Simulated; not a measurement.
A calculation on 1T (CdI2-type) HfSe₂ returned lattice constant a 3.773 Å, lattice parameter c 7.023 Å.

For reference: lattice constant a 3.748 Å (measured, temperature not stated, not corrected to a static lattice; as tabulated in Björkman (2014), arXiv:1406.2436); lattice parameter c 6.153 Å (measured, temperature not stated, zero-point anharmonic expansion removed (computed with revB86b-DF2); no thermal correction; as tabulated in Björkman (2014), arXiv:1406.2436).

Which level of theory produced these numbers?
(A) r²SCAN+SOC
(B) PBE0
(C) PBE
(D) PBEsol+SOC

C, PBE

The others give: PBEsol+SOC 3.701 Å, 6.202 Å; PBE0 3.770 Å, 6.830 Å; r²SCAN+SOC 3.770 Å, 6.461 Å.

Unless a cell is named, each level is at its own relaxed cell (PBE 28.86, PBE0 28.02, PBEsol+SOC 24.53, r²SCAN+SOC 26.51 Å³/atom).

Caveats: for a layered or molecular solid the relaxed cell lies over 5 % above the published volume, where the minimum can be shallow (r²SCAN+SOC, PBE0, PBE); the cell comes from a level without a dispersion term, which matters for the spacing of layers, chains or molecules (PBEsol+SOC, PBE0, r²SCAN+SOC, PBE). The program's density-functional and Hartree–Fock values are scalar-relativistic unless marked +SOC, with PAW data made under PBE.
